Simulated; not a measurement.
Ba (bcc, W type): values from a third-order Birch-Murnaghan fit to a volume scan beside measured ones. Computed values: PBEsol (plane waves to 420 eV, PAW, scalar-relativistic). Ba was relaxed with its symmetry unable to fall. The relaxation of Ba began in Cmcm and ended in this group.

```
quantity                reference                                       kind
----------------------  ---------  -----------------------------------------
Lattice constant a (Å)      4.995  measured, corrected to the static lattice
Bulk modulus B₀ (GPa)        9.34  measured, corrected to the static lattice
```

References as given in: Gábor I. Csonka, John P. Perdew, Adrienn Ruzsinszky et al., Physical Review B (2009), arXiv:0903.4037; H. Levämäki, M. P. J. Punkkinen, K. Kokko et al., Physical Review B (2014), arXiv:1402.3671.

Q: What does PBEsol give, and how far is that from the reference?

A: 
```
quantity                PBEsol  difference
----------------------  ------  ----------
Lattice constant a (Å)   4.880      -2.3 %
Bulk modulus B₀ (GPa)      9.2      -1.2 %
```

PBEsol underestimates the lattice constant a by 2.3 %. For the bulk modulus B₀ it lies within 13.5 % of the reference.

(Under strain, the slope of the energy per volume gives the stress and its curvature an elastic modulus.)
